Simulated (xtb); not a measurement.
Relaxation of C2H3 (intended: SMILES [CH]=C; flat 2D drawing taken as the geometry). Method: GFN2-xTB (xtb).

```bash
xtb start.xyz --gfn 2 --chrg 0 --uhf 1 --ohess vtight --cycles 600 --iterations 500
```

```xyz
5

C      0.605055    -0.599388     0.298267
C     -0.065141     0.331884    -0.286110
H      0.148840    -1.185065     1.059156
H      0.404026     0.934308    -1.068714
H     -1.092785     0.518333    -0.002667
```

Output:

```
   -------------------------------------------------
          |                Calculation Setup                |
           -------------------------------------------------

          program call               : xtb start.xyz --gfn 2 --chrg 0 --uhf 1 --ohess vtight --cycles 600 --iterations 500
          coordinate file            : start.xyz


           -------------------------------------------------
          |                 G F N 2 - x T B                 |
           -------------------------------------------------

        Reference                      10.1021/acs.jctc.8b01176
      * Hamiltonian:
        H0-scaling (s, p, d)           1.850000    2.230000    2.230000
        zeta-weighting                 0.500000
      * Dispersion:
        s8                             2.700000
        a1                             0.520000
        a2                             5.000000
        s9                             5.000000
      * Repulsion:
        kExp                           1.500000    1.000000
        rExp                           1.000000
      * Coulomb:
        alpha                          2.000000
        third order                    shell-resolved
        anisotropic                    true
        a3                             3.000000
        a5                             4.000000
        cn-shift                       1.200000
        cn-exp                         4.000000
        max-rad                        5.000000


          ...................................................
          :                      SETUP                      :
          :.................................................:
          :  # basis functions                  11          :
          :  # atomic orbitals                  11          :
          :  # shells                            7          :
          :  # electrons                        11          :
          :  max. iterations                   500          :
          :  Hamiltonian                  GFN2-xTB          :
          :  restarted?                      false          :
          :  GBSA solvation                  false          :
          :  PC potential                    false          :
          :  electronic temp.          300.0000000     K    :
          :  accuracy                    1.0000000          :
          :  -> integral cutoff          0.2500000E+02      :
          :  -> integral neglect         0.1000000E-07      :
          :  -> SCF convergence          0.1000000E-05 Eh   :
          :  -> wf. convergence          0.1000000E-03 e    :
          :  Broyden damping             0.4000000          :
          :  net charge                          0          :
          :  unpaired electrons                  1          :
          ...................................................

 iter      E             dE          RMSdq      gap      omega  full diag
   1     -5.7672875 -0.576729E+01  0.465E+00    3.85       0.0  T
   2     -5.7749867 -0.769921E-02  0.268E+00    3.84       1.0  T
   3     -5.7735925  0.139419E-02  0.892E-01    3.67       1.0  T
   4     -5.7748429 -0.125034E-02  0.476E-01    3.84       1.0  T
   5     -5.7758122 -0.969312E-03  0.923E-02    3.79       1.0  T
   6     -5.7758111  0.110816E-05  0.473E-02    3.80       1.0  T
   7     -5.7758230 -0.119201E-04  0.910E-03    3.79       4.9  T
   8     -5.7758233 -0.279631E-06  0.597E-04    3.79      75.0  T
   9     -5.7758233  0.120058E-08  0.796E-04    3.79      56.2  T

   *** convergence criteria satisfied after 9 iterations ***

         #    Occupation            Energy/Eh            Energy/eV
      -------------------------------------------------------------
         1        2.0000           -0.6130670             -16.6824
         2        2.0000           -0.5413128             -14.7299
         3        2.0000           -0.5021690             -13.6647
         4        2.0000           -0.4560614             -12.4101
         5        2.0000           -0.4181537             -11.3785
         6        1.0000           -0.3359024              -9.1404 (HOMO)
         7                         -0.1965437              -5.3482 (LUMO)
         8                          0.1373072               3.7363
         9                          0.1813200               4.9340
        10                          0.3874796              10.5439
        11                          0.6709976              18.2588
      -------------------------------------------------------------
                  HL-Gap            0.1393586 Eh            3.7921 eV
             Fermi-level           -0.3216256 Eh           -8.7519 eV


         :::::::::::::::::::::::::::::::::::::::::::::::::::::
         ::                     SUMMARY                     ::
         :::::::::::::::::::::::::::::::::::::::::::::::::::::
         :: total energy              -5.656597386856 Eh    ::
         :: gradient norm              0.037571353714 Eh/a0 ::
[...]
         4        2.0000           -0.4663332             -12.6896
         5        2.0000           -0.4147656             -11.2863
         6        1.0000           -0.3185220              -8.6674 (HOMO)
         7                         -0.1937350              -5.2718 (LUMO)
         8                          0.1242602               3.3813
         9                          0.1961090               5.3364
        10                          0.3428950               9.3306
        11                          0.7544928              20.5308
      -------------------------------------------------------------
                  HL-Gap            0.1247871 Eh            3.3956 eV
             Fermi-level           -0.3113862 Eh           -8.4732 eV

     #   Z          covCN         q      C6AA      α(0)
     1   6 C        1.908    -0.102    33.921     9.406
     2   6 C        2.830    -0.077    29.911     8.962
     3   1 H        0.927     0.058     2.225     2.333
     4   1 H        0.925     0.062     2.171     2.304
     5   1 H        0.924     0.059     2.216     2.328

 Mol. C6AA /au·bohr⁶  :        247.867017
 Mol. C8AA /au·bohr⁸  :       5807.301195
 Mol. α(0) /au        :         25.333086


Wiberg/Mayer (AO) data.
largest (>0.10) Wiberg bond orders for each atom

 ---------------------------------------------------------------------------
     #   Z sym  total        # sym  WBO       # sym  WBO       # sym  WBO
 ---------------------------------------------------------------------------
     1   6 C    3.253 --     2 C    2.152     3 H    0.974
     2   6 C    3.989 --     1 C    2.152     4 H    0.937     5 H    0.893
     3   1 H    0.996 --     1 C    0.974
     4   1 H    0.995 --     2 C    0.937
     5   1 H    0.986 --     2 C    0.893
Molecule has the following symmetry elements: (sigma)
It seems to be the Cs point group
 ---------------------------------------------------------------------------

Topologies differ in total number of bonds
Writing topology from bond orders to xtbtopo.mol

molecular dipole:
                 x           y           z       tot (Debye)
 q only:       -0.128       0.103      -0.040
   full:       -0.282       0.133       0.000       0.793
molecular quadrupole (traceless):
                xx          xy          yy          xz          yz          zz
 q only:       -0.230      -0.051       0.137      -0.103      -0.647       0.093
  q+dip:       -0.666      -0.451       0.500      -0.275      -2.397       0.165
   full:       -0.523      -0.000       0.264      -0.308      -1.401       0.259

           -------------------------------------------------
          |                Geometry Summary                 |
           -------------------------------------------------

      molecular mass/u    :       27.0452940
   center of mass at/Å    :        0.1702494      -0.1044701       0.0229444
  moments of inertia/u·Å² :        0.2057434E+01   0.1522335E+02   0.1728079E+02
rotational constants/cm⁻¹ :        0.8193522E+01   0.1107353E+01   0.9755129E+00

 * 3 selected distances

     #   Z          #   Z                                           value/Å
     1   6 C        2   6 C                                       1.2877618 (max)
     2   6 C        4   1 H                                       1.0816777 (min)
     2   6 C        5   1 H                                       1.0942682

 * 2 distinct bonds (by element types)

   Z      Z             #   av. dist./Å        max./Å        min./Å
   1 H    6 C           2     1.0879730     1.0942682     1.0816777
   6 C    6 C           1     1.2877618     1.2877618     1.2877618

           -------------------------------------------------
          |               Frequency Printout                |
           -------------------------------------------------
 projected vibrational frequencies (cm⁻¹)
eigval :       -0.00    -0.00    -0.00     0.00     0.00     0.00
eigval :      653.55   735.78   948.78   964.78  1355.88  1728.83
eigval :     2833.35  3031.31  3191.04
 reduced masses (amu)
   1:  9.89   2:  7.34   3:  9.14   4:  8.82   5: 10.67   6:  3.49   7:  1.76   8:  4.20
   9:  2.44  10:  4.94  11:  1.62  12: 11.33  13:  1.75  14:  1.74  15:  2.02
 IR intensities (km·mol⁻¹)
   1:  0.21   2:  1.96   3:  0.27   4:  0.36   5:  0.49   6:  5.94   7: 30.29   8:  0.01
   9: 48.17  10:  8.70  11:  6.45  12:  5.07  13: 20.25  14: 13.28  15: 16.96
 Raman intensities (Ä⁴*amu⁻¹)
   1:  0.00   2:  0.00   3:  0.00   4:  0.00   5:  0.00   6:  0.00   7:  0.00   8:  0.00
   9:  0.00  10:  0.00  11:  0.00  12:  0.00  13:  0.00  14:  0.00  15:  0.00
 output can be read by thermo (or use thermo option).
 writing <g98.out> molden fake output.
 recommended (thermochemical) frequency scaling factor: 1.0
           -------------------------------------------------
          |             Thermodynamic Functions             |
           -------------------------------------------------

cs  symmetry found (for desy threshold:  0.10E+00) used in thermo

          ...................................................
          :                      SETUP                      :
          :.................................................:
          :  # frequencies                           9      :
          :  # imaginary freq.                       0      :
          :  linear?                             false      :
          :  only rotor calc.                    false      :
          :  symmetry                               cs      :
          :  rotational number                       1      :
          :  scaling factor                  1.0000000      :
          :  rotor cutoff                   50.0000000 cm⁻¹ :
          :  imag. cutoff                  -20.0000000 cm⁻¹ :
          :.................................................:

    mode    ω/cm⁻¹     T·S(HO)/kcal·mol⁻¹    T·S(FR)/kcal·mol⁻¹   T·S(vib)
   ------------------------------------------------------------------------
   ------------------------------------------------------------------------

   temp. (K)  partition function   enthalpy   heat capacity  entropy
                                   cal/mol     cal/K/mol   cal/K/mol   J/K/mol
 298.15  VIB   1.10                  206.915      2.694      0.881
         ROT  0.178E+04              888.752      2.981     17.851
         INT  0.195E+04             1095.667      5.675     18.733
         TR   0.136E+27             1481.254      4.968     35.804
         TOT                        2576.9209    10.6429    54.5365   228.1809

       T/K    H(0)-H(T)+PV         H(T)/Eh          T*S/Eh         G(T)/Eh
   ------------------------------------------------------------------------
    298.15    0.410658E-02    0.392890E-01    0.259121E-01    0.133769E-01
   ------------------------------------------------------------------------

         :::::::::::::::::::::::::::::::::::::::::::::::::::::
         ::                  THERMODYNAMIC                  ::
         :::::::::::::::::::::::::::::::::::::::::::::::::::::
         :: total free energy          -5.649099234143 Eh   ::
         ::.................................................::
         :: total energy               -5.662476135907 Eh   ::
         :: zero point energy           0.035182384452 Eh   ::
         :: G(RRHO) w/o ZPVE           -0.021805482688 Eh   ::
         :: G(RRHO) contrib.            0.013376901764 Eh   ::
         :::::::::::::::::::::::::::::::::::::::::::::::::::::

optimized geometry written to: xtbopt.xyz


           -------------------------------------------------
          | TOTAL ENERGY               -5.662476135907 Eh   |
          | TOTAL ENTHALPY             -5.623187166559 Eh   |
          | TOTAL FREE ENERGY          -5.649099234143 Eh   |
          | GRADIENT NORM               0.000025600489 Eh/α |
          | HOMO-LUMO GAP               3.395628474941 eV   |
           -------------------------------------------------
```

Outcome: the intended bonds are there; minimum. This xTB method has no spin polarisation; the multiplicity only sets the occupations. Bonds are judged by distance (1.2 times the sum of covalent radii, 1.32 for bridging hydrogen, 1.5 where pieces are held stiffly; atoms across a flat four-ring of two O, N, S or halogen bridges, and doubly bridged s-block atoms, are not joined).
